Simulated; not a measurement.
**CH (doublet): PBE, r2SCAN, PBE0 over a scan of the distance C1–H2, cc-pVTZ**

Aim: run CH (doublet) with these functionals over a scan of the distance C1–H2, and hold them against the top wave-function level at the same points.

Method: cc-pVTZ, all electrons in the functionals; program: unnamed code, Gaussian basis.

To be run: PBE, r2SCAN, PBE0, at 0.916 Å; 0.986 Å; 1.123 Å; 1.240 Å; 1.363 Å; 1.586 Å; 1.806 Å; 2.074 Å; 2.414 Å; 2.963 Å; 3.880 Å.

16 further runs of the same task are left out: 1 for a known fault of the program, 10 that didn't finish, 5 set aside as unsound or not needed.

### 1 The system

The geometry derives from a PBE0/def2-TZVP stationary point (not a proven minimum). One bond is set to the value named and the two fragments are kept rigid.

2 atoms, charge 0, spin multiplicity 2.

Atoms are counted from 1 here; the program's logs count them from 0.

Bond lengths: C1–H2 1.123 Å.

Coordinates:

```
C     0.0000    0.0000    0.0000
H     0.0000    0.0000    1.1225
```

No dispersion term is added.

The geometry shown and the zero of energy belong to the point 1.123 Å. The yardstick, FCI, and other wave-function levels (R restricted, U unrestricted, valence and pair active spaces) come from earlier runs.

### 2 PBE, 0.916 Å

in.yaml reads:

```yaml
crystal:
  periodic: [false, false, false]
  atoms:
    - {symbol: C, position_ang: [0.000000, 0.000000, 0.000000]}
    - {symbol: H, position_ang: [0.000000, 0.000000, 0.916000]}
basis:
  gaussian: {orbitals: cc-pVTZ}
magnetization: {spin_polarized: true, initial_magnetization: 1}
hamiltonian: {xc: {name: PBE}}
output: {orbitals: {seedname: orbitals}}
```

On the command line:

```bash
$ dft run in.yaml --threads 1 --pin off --events-out ev --progress --plain --max-ram 2393MiB
```

The program printed (excerpt; [...] marks lines left out):

```text
Functional definition: PBE
  name "PBE"
  cite "Perdew, Burke & Ernzerhof, Phys. Rev. Lett. 77, 3865 (1996) doi:10.1103/PhysRevLett.77.3865"
  parent pbe
[...]
224 factors; their error is unknown
[...]
mean field -1044.73754868 eV, -38.3933967654 hartree, gradient 3.9e-5 eV, S^2 0.968406; 5 other end points of the search recorded, 0 dependent functions left out
reference -1044.73757093 eV, -38.3933975832 hartree; 4, 3 occupied and 40, 41 virtual orbitals, 224 factors
Total energy: -1044.73757093 eV, -38.3933975832 hartree
```

Wall time 0.78 s (1 thread of Arm Neoverse V1, shared host).

From the report: ⟨S²⟩ of the determinant 0.968 (pure doublet: 0.75).

### 3 PBE, 0.986 Å

in.yaml, as its differences from that of step 2:

```diff
@@ -4,3 +4,3 @@
     - {symbol: C, position_ang: [0.000000, 0.000000, 0.000000]}
-    - {symbol: H, position_ang: [0.000000, 0.000000, 0.916000]}
+    - {symbol: H, position_ang: [0.000000, 0.000000, 0.986000]}
 basis:
```

The command is unchanged.

The program printed (excerpt; [...] marks lines left out):

```text
Functional definition: PBE
  name "PBE"
  cite "Perdew, Burke & Ernzerhof, Phys. Rev. Lett. 77, 3865 (1996) doi:10.1103/PhysRevLett.77.3865"
  parent pbe
[...]
224 factors; their error is unknown
[...]
mean field -1045.32423228 eV, -38.4149569902 hartree, gradient 2.4e-5 eV, S^2 0.932367; 8 other end points of the search recorded, 0 dependent functions left out
reference -1045.32425502 eV, -38.4149578257 hartree; 4, 3 occupied and 40, 41 virtual orbitals, 224 factors
Total energy: -1045.32425502 eV, -38.4149578257 hartree
```

Run time: 0.84 s. Hardware: 1 thread of Arm Neoverse V1, shared host.

From the report: ⟨S²⟩ of the determinant 0.932 (pure doublet: 0.75).

### 4 PBE, 1.123 Å

in.yaml, as its differences from that of step 3:

```diff
@@ -4,3 +4,3 @@
     - {symbol: C, position_ang: [0.000000, 0.000000, 0.000000]}
-    - {symbol: H, position_ang: [0.000000, 0.000000, 0.986000]}
+    - {symbol: H, position_ang: [0.000000, 0.000000, 1.122532]}
 basis:
```

The command is unchanged.

The program printed (excerpt; [...] marks lines left out):

```text
Functional definition: PBE
  name "PBE"
  cite "Perdew, Burke & Ernzerhof, Phys. Rev. Lett. 77, 3865 (1996) doi:10.1103/PhysRevLett.77.3865"
  parent pbe
[...]
224 factors; their error is unknown
[...]
mean field -1045.70831930 eV, -38.4290719278 hartree, gradient 9.4e-6 eV, S^2 0.853902; 8 other end points of the search recorded, 0 dependent functions left out
reference -1045.70834361 eV, -38.4290728211 hartree; 4, 3 occupied and 40, 41 virtual orbitals, 224 factors
Total energy: -1045.70834361 eV, -38.4290728211 hartree
```

It took 1.1 s on 1 thread of Arm Neoverse V1, shared host.

From the report: ⟨S²⟩ of the determinant 0.854 (pure doublet: 0.75).

### 5 PBE, 1.240 Å

in.yaml, as its differences from that of step 4:

```diff
@@ -4,3 +4,3 @@
     - {symbol: C, position_ang: [0.000000, 0.000000, 0.000000]}
-    - {symbol: H, position_ang: [0.000000, 0.000000, 1.122532]}
+    - {symbol: H, position_ang: [0.000000, 0.000000, 1.240000]}
 basis:
```

Same command.

The program printed (excerpt; [...] marks lines left out):

```text
Functional definition: PBE
  name "PBE"
  cite "Perdew, Burke & Ernzerhof, Phys. Rev. Lett. 77, 3865 (1996) doi:10.1103/PhysRevLett.77.3865"
  parent pbe
[...]
224 factors; their error is unknown
[...]
mean field -1045.59813765 eV, -38.4250228269 hartree, gradient 1.9e-6 eV, S^2 0.785164; 5 other end points of the search recorded, 0 dependent functions left out
reference -1045.59816289 eV, -38.4250237542 hartree; 4, 3 occupied and 40, 41 virtual orbitals, 224 factors
Total energy: -1045.59816289 eV, -38.4250237542 hartree
```

Run time: 1.2 s. Hardware: 1 thread of Arm Neoverse V1, shared host.

From the report: ⟨S²⟩ of the determinant 0.785 (pure doublet: 0.75).

From 1.123 Å: +2.5 kcal/mol.

### 6 PBE, 1.363 Å

in.yaml, as its differences from that of step 5:

```diff
@@ -4,3 +4,3 @@
     - {symbol: C, position_ang: [0.000000, 0.000000, 0.000000]}
-    - {symbol: H, position_ang: [0.000000, 0.000000, 1.240000]}
+    - {symbol: H, position_ang: [0.000000, 0.000000, 1.363000]}
 basis:
```

Same command.

The program printed (excerpt; [...] marks lines left out):

```text
Functional definition: PBE
  name "PBE"
  cite "Perdew, Burke & Ernzerhof, Phys. Rev. Lett. 77, 3865 (1996) doi:10.1103/PhysRevLett.77.3865"
  parent pbe
[...]
224 factors; their error is unknown
[...]
mean field -1045.27835790 eV, -38.4132711376 hartree, gradient 6.1e-6 eV, S^2 0.753194; 2 other end points of the search recorded, 0 dependent functions left out
reference -1045.27838331 eV, -38.4132720716 hartree; 4, 3 occupied and 40, 41 virtual orbitals, 224 factors
Total energy: -1045.27838331 eV, -38.4132720716 hartree
```

Wall time 0.75 s (1 thread of Arm Neoverse V1, shared host).

From the report: ⟨S²⟩ of the determinant 0.753 (pure doublet: 0.75).

From 1.123 Å: +9.9 kcal/mol.

### 7 PBE, 1.586 Å

in.yaml, as its differences from that of step 6:

```diff
@@ -4,3 +4,3 @@
     - {symbol: C, position_ang: [0.000000, 0.000000, 0.000000]}
-    - {symbol: H, position_ang: [0.000000, 0.000000, 1.363000]}
+    - {symbol: H, position_ang: [0.000000, 0.000000, 1.586000]}
 basis:
```

Same command.

The program printed (excerpt; [...] marks lines left out):

```text
Functional definition: PBE
  name "PBE"
  cite "Perdew, Burke & Ernzerhof, Phys. Rev. Lett. 77, 3865 (1996) doi:10.1103/PhysRevLett.77.3865"
  parent pbe
[...]
224 factors; their error is unknown
[...]
mean field -1044.50629746 eV, -38.3848984397 hartree, gradient 5.1e-6 eV, S^2 0.754603; 5 other end points of the search recorded, 0 dependent functions left out
reference -1044.50632235 eV, -38.3848993544 hartree; 4, 3 occupied and 40, 41 virtual orbitals, 224 factors
Total energy: -1044.50632235 eV, -38.3848993544 hartree
```

It took 1.1 s on 1 thread of Arm Neoverse V1, shared host.

From the report: ⟨S²⟩ of the determinant 0.755 (pure doublet: 0.75).

From 1.123 Å: +27.7 kcal/mol.

### 8 PBE, 1.806 Å

in.yaml, as its differences from that of step 7:

```diff
@@ -4,3 +4,3 @@
     - {symbol: C, position_ang: [0.000000, 0.000000, 0.000000]}
-    - {symbol: H, position_ang: [0.000000, 0.000000, 1.586000]}
+    - {symbol: H, position_ang: [0.000000, 0.000000, 1.806000]}
 basis:
```

Launched as before.

The program printed (excerpt; [...] marks lines left out):

```text
Functional definition: PBE
  name "PBE"
  cite "Perdew, Burke & Ernzerhof, Phys. Rev. Lett. 77, 3865 (1996) doi:10.1103/PhysRevLett.77.3865"
  parent pbe
[...]
224 factors; their error is unknown
[...]
mean field -1043.73337607 eV, -38.3564941026 hartree, gradient 6.6e-7 eV, S^2 0.762971; 11 other end points of the search recorded, 0 dependent functions left out
reference -1043.73340057 eV, -38.3564950031 hartree; 4, 3 occupied and 40, 41 virtual orbitals, 224 factors
Total energy: -1043.73340057 eV, -38.3564950031 hartree
```

It took 1.7 s on 1 thread of Arm Neoverse V1, shared host.

From the report: ⟨S²⟩ of the determinant 0.763 (pure doublet: 0.75).

From 1.123 Å: +45.5 kcal/mol.

### 9 PBE, 2.074 Å

in.yaml, as its differences from that of step 8:

```diff
@@ -4,3 +4,3 @@
     - {symbol: C, position_ang: [0.000000, 0.000000, 0.000000]}
-    - {symbol: H, position_ang: [0.000000, 0.000000, 1.806000]}
+    - {symbol: H, position_ang: [0.000000, 0.000000, 2.074000]}
 basis:
```

Same command.

The program printed (excerpt; [...] marks lines left out):

```text
Functional definition: PBE
  name "PBE"
  cite "Perdew, Burke & Ernzerhof, Phys. Rev. Lett. 77, 3865 (1996) doi:10.1103/PhysRevLett.77.3865"
  parent pbe
[...]
224 factors; their error is unknown
[...]
mean field -1042.93778566 eV, -38.3272566942 hartree, gradient 4.3e-6 eV, S^2 0.923494; 14 other end points of the search recorded, 0 dependent functions left out
reference -1042.93781108 eV, -38.3272576285 hartree; 4, 3 occupied and 40, 41 virtual orbitals, 224 factors
Total energy: -1042.93781108 eV, -38.3272576285 hartree
```

Run time: 2 s. Hardware: 1 thread of Arm Neoverse V1, shared host.

From the report: ⟨S²⟩ of the determinant 0.923 (pure doublet: 0.75).

From 1.123 Å: +63.9 kcal/mol.

### 10 PBE, 2.414 Å

in.yaml, as its differences from that of step 9:

```diff
@@ -4,3 +4,3 @@
     - {symbol: C, position_ang: [0.000000, 0.000000, 0.000000]}
-    - {symbol: H, position_ang: [0.000000, 0.000000, 2.074000]}
+    - {symbol: H, position_ang: [0.000000, 0.000000, 2.414000]}
 basis:
```

Launched as before.

The program printed (excerpt; [...] marks lines left out):

```text
Functional definition: PBE
  name "PBE"
  cite "Perdew, Burke & Ernzerhof, Phys. Rev. Lett. 77, 3865 (1996) doi:10.1103/PhysRevLett.77.3865"
  parent pbe
[...]
224 factors; their error is unknown
[...]
mean field -1042.38593854 eV, -38.3069766868 hartree, gradient 7.7e-6 eV, S^2 1.404308; 15 other end points of the search recorded, 0 dependent functions left out
reference -1042.38596652 eV, -38.3069777149 hartree; 4, 3 occupied and 40, 41 virtual orbitals, 224 factors
Total energy: -1042.38596652 eV, -38.3069777149 hartree
```

Run time: 2.2 s. Hardware: 1 thread of Arm Neoverse V1, shared host.

From the report: ⟨S²⟩ of the determinant 1.404 (pure doublet: 0.75). The determinant is far from a pure spin state, so its energy mixes those of several spin states (harmless only where they are near-degenerate, as at dissociation).

From 1.123 Å: +76.6 kcal/mol.

### 11 PBE, 2.963 Å

in.yaml, as its differences from that of step 10:

```diff
@@ -4,3 +4,3 @@
     - {symbol: C, position_ang: [0.000000, 0.000000, 0.000000]}
-    - {symbol: H, position_ang: [0.000000, 0.000000, 2.414000]}
+    - {symbol: H, position_ang: [0.000000, 0.000000, 2.963000]}
 basis:
```

Same command.

The program printed (excerpt; [...] marks lines left out):

```text
Functional definition: PBE
  name "PBE"
  cite "Perdew, Burke & Ernzerhof, Phys. Rev. Lett. 77, 3865 (1996) doi:10.1103/PhysRevLett.77.3865"
  parent pbe
[...]
224 factors; their error is unknown
[...]
mean field -1042.12036970 eV, -38.2972172118 hartree, gradient 4.6e-6 eV, S^2 1.686814; 14 other end points of the search recorded, 0 dependent functions left out
reference -1042.12040002 eV, -38.2972183261 hartree; 4, 3 occupied and 40, 41 virtual orbitals, 224 factors
Total energy: -1042.12040002 eV, -38.2972183261 hartree
```

It took 2.2 s on 1 thread of Arm Neoverse V1, shared host.

From the report: ⟨S²⟩ of the determinant 1.687 (pure doublet: 0.75). The determinant is far from a pure spin state, so its energy mixes those of several spin states (harmless only where they are near-degenerate, as at dissociation).

From 1.123 Å: +82.7 kcal/mol.

### 12 PBE, 3.880 Å

in.yaml, as its differences from that of step 11:

```diff
@@ -4,3 +4,3 @@
     - {symbol: C, position_ang: [0.000000, 0.000000, 0.000000]}
-    - {symbol: H, position_ang: [0.000000, 0.000000, 2.963000]}
+    - {symbol: H, position_ang: [0.000000, 0.000000, 3.880000]}
 basis:
```

Launched as before.

The program printed (excerpt; [...] marks lines left out):

```text
Functional definition: PBE
  name "PBE"
  cite "Perdew, Burke & Ernzerhof, Phys. Rev. Lett. 77, 3865 (1996) doi:10.1103/PhysRevLett.77.3865"
  parent pbe
[...]
224 factors; their error is unknown
[...]
mean field -1042.05584602 eV, -38.2948460103 hartree, gradient 1.0e-5 eV, S^2 1.748277; 12 other end points of the search recorded, 0 dependent functions left out
reference -1042.05587859 eV, -38.2948472072 hartree; 4, 3 occupied and 40, 41 virtual orbitals, 224 factors
Total energy: -1042.05587859 eV, -38.2948472072 hartree
```

Wall time 3.4 s (1 thread of Arm Neoverse V1, shared host).

From the report: ⟨S²⟩ of the determinant 1.748 (pure doublet: 0.75). The determinant is far from a pure spin state, so its energy mixes those of several spin states (harmless only where they are near-degenerate, as at dissociation).

From 1.123 Å: +84.2 kcal/mol.

### 13 r2SCAN, 0.916 Å

in.yaml reads:

```yaml
crystal:
  periodic: [false, false, false]
  atoms:
    - {symbol: C, position_ang: [0.000000, 0.000000, 0.000000]}
    - {symbol: H, position_ang: [0.000000, 0.000000, 0.916000]}
basis:
  gaussian: {orbitals: cc-pVTZ}
magnetization: {spin_polarized: true, initial_magnetization: 1}
hamiltonian: {xc: {name: r2SCAN}}
```

Launched as before.

The program printed (excerpt; [...] marks lines left out):

```text
Functional definition: r2SCAN
  name "r2SCAN"
  cite "Furness, Kaplan, Ning, Perdew & Sun, J. Phys. Chem. Lett. 11, 8208 (2020) doi:10.1021/acs.jpclett.0c02405"
  cite "Furness, Kaplan, Ning, Perdew & Sun, J. Phys. Chem. Lett. 11, 9248 (2020) doi:10.1021/acs.jpclett.0c03077"
  parent r2scan
[...]
224 factors; their error is unknown
[...]
mean field -1045.77577386 eV, -38.4315508371 hartree, gradient 2.5e-5 eV, S^2 1.153205; 3 other end points of the search recorded, 0 dependent functions left out
reference -1045.77578067 eV, -38.4315510873 hartree; 4, 3 occupied and 40, 41 virtual orbitals, 224 factors
Total energy: -1045.77578067 eV, -38.4315510873 hartree
```

Wall time 2.1 s (1 thread of Arm Neoverse V1, shared host).

From the report: ⟨S²⟩ of the determinant 1.153 (pure doublet: 0.75).

### 14 r2SCAN, 0.986 Å

in.yaml, as its differences from that of step 13:

```diff
@@ -4,3 +4,3 @@
     - {symbol: C, position_ang: [0.000000, 0.000000, 0.000000]}
-    - {symbol: H, position_ang: [0.000000, 0.000000, 0.916000]}
+    - {symbol: H, position_ang: [0.000000, 0.000000, 0.986000]}
 basis:
```

Launched as before.

The program printed (excerpt; [...] marks lines left out):

```text
Functional definition: r2SCAN
  name "r2SCAN"
  cite "Furness, Kaplan, Ning, Perdew & Sun, J. Phys. Chem. Lett. 11, 8208 (2020) doi:10.1021/acs.jpclett.0c02405"
  cite "Furness, Kaplan, Ning, Perdew & Sun, J. Phys. Chem. Lett. 11, 9248 (2020) doi:10.1021/acs.jpclett.0c03077"
  parent r2scan
[...]
224 factors; their error is unknown
[...]
mean field -1046.33292881 eV, -38.4520259039 hartree, gradient 3.0e-5 eV, S^2 1.129239; 3 other end points of the search recorded, 0 dependent functions left out
reference -1046.33293576 eV, -38.4520261592 hartree; 4, 3 occupied and 40, 41 virtual orbitals, 224 factors
Total energy: -1046.33293576 eV, -38.4520261592 hartree
```

It took 2.1 s on 1 thread of Arm Neoverse V1, shared host.

From the report: ⟨S²⟩ of the determinant 1.129 (pure doublet: 0.75).

### 15 r2SCAN, 1.123 Å

in.yaml reads:

```yaml
crystal:
  periodic: [false, false, false]
  atoms:
    - {symbol: C, position_ang: [0.000000, 0.000000, 0.000000]}
    - {symbol: H, position_ang: [0.000000, 0.000000, 1.122532]}
basis:
  gaussian: {orbitals: cc-pVTZ}
magnetization: {spin_polarized: true, initial_magnetization: 1}
hamiltonian: {xc: {name: r2SCAN}}
output: {forces: true}
```

The command is unchanged.

The program printed (excerpt; [...] marks lines left out):

```text
Functional definition: r2SCAN
  name "r2SCAN"
  cite "Furness, Kaplan, Ning, Perdew & Sun, J. Phys. Chem. Lett. 11, 8208 (2020) doi:10.1021/acs.jpclett.0c02405"
  cite "Furness, Kaplan, Ning, Perdew & Sun, J. Phys. Chem. Lett. 11, 9248 (2020) doi:10.1021/acs.jpclett.0c03077"
  parent r2scan
[...]
224 factors; their error is unknown
[...]
mean field -1046.65624857 eV, -38.4639076859 hartree, gradient 1.6e-5 eV, S^2 1.075646; 6 other end points of the search recorded, 0 dependent functions left out
[...]
reference -1046.65625577 eV, -38.4639079506 hartree; 4, 3 occupied and 40, 41 virtual orbitals, 224 factors
Total energy: -1046.65625577 eV, -38.4639079506 hartree
Atom 0 at     0.000000     0.000000     0.000000 Å, force     0.000001    -0.000000     0.100413 eV/Å
Atom 1 at     0.000000     0.000000     1.122532 Å, force    -0.000001     0.000000    -0.100413 eV/Å
Dipole moment:    -0.019681     0.000000     0.277051 e Å
```

Wall time 2.4 s (1 thread of Arm Neoverse V1, shared host).

From the report: ⟨S²⟩ of the determinant 1.076 (pure doublet: 0.75).

(Part 1 of 3 ends here.)
